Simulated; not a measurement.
Rock-salt CaTe was calculated with LDA (PAW).

Settings: plane-wave cutoff 520 eV, 10×10×10 k mesh, Fermi–Dirac smearing 0.01 eV, scalar-relativistic PAW data made under PBE.

Equation-of-state points:

| V (Å³/atom) | E − E_lowest (meV/atom) | P (GPa) |
|---|---|---|
| 28.125 | 16.49 | 3.11 |
| 28.724 | 7.05 | 1.96 |
| 29.322 | 1.68 | 0.93 |
| 29.920 | 0.00 | -0.01 |
| 30.519 | 1.64 | -0.86 |
| 31.117 | 6.29 | -1.62 |
| 31.716 | 13.65 | -2.31 |

Question: Estimate the bulk modulus and its pressure derivative from these points.

Answer: V0 = 29.914 Å³/atom, B0 = 44.5 GPa, B′ = 4.1 (fit to the energies at full precision).

Measured, for comparison: bulk modulus 41.8 GPa (temperature not stated, no zero-point or thermal correction; as tabulated in Roshan et al. (2021), arXiv:2110.13857); equilibrium volume per atom 31.98 Å³/atom (room temperature, no zero-point or thermal correction; as tabulated in Lucero et al. (2012), arXiv:1111.4515). Computed (rounded) less measured: bulk modulus +6 %, equilibrium volume per atom -6.5 %. A static lattice is as a rule a little smaller and stiffer than an uncorrected measurement, which can account for part of this.

Spin–orbit coupling is not included.

The program is a code for electronic structure.
